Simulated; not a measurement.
System: PbCl₂ (Pnma, No. 62). Method: r²SCAN (PAW).

Run with plane-wave cutoff 500 eV, 6×10×6 k mesh (along the axes of the cell as run), Fermi–Dirac smearing 0.05 eV, scalar-relativistic PAW data made under PBE.

Cell (relaxed at this level):

```
PbCl2
1.0
    7.67300     0.00000     0.00000
    0.00000     4.55058     0.00000
    0.00000     0.00000     9.17781
Pb Cl
4 8
Direct
  0.26320   0.25000   0.91011
  0.73680   0.75000   0.08989
  0.23680   0.75000   0.41011
  0.76320   0.25000   0.58989
  0.48323   0.25000   0.15781
  0.51677   0.75000   0.84219
  0.01677   0.75000   0.65781
  0.98323   0.25000   0.34219
  0.64207   0.75000   0.42193
  0.35793   0.25000   0.57807
  0.85793   0.25000   0.92193
  0.14207   0.75000   0.07807
```

Predict the band gap.


* **band gap**: 4.31 eV (on the SCF k mesh)

Measured, for comparison: band gap 4.86 eV (temperature not stated, no zero-point or thermal correction; as tabulated in Jishi et al. (2016), arXiv:1606.03425).

Spin–orbit coupling is not included; with these elements it can move the gap by several tenths of an eV or more.

Computed values are for the static lattice.

It cost roughly 11 core-minutes of CPU time.
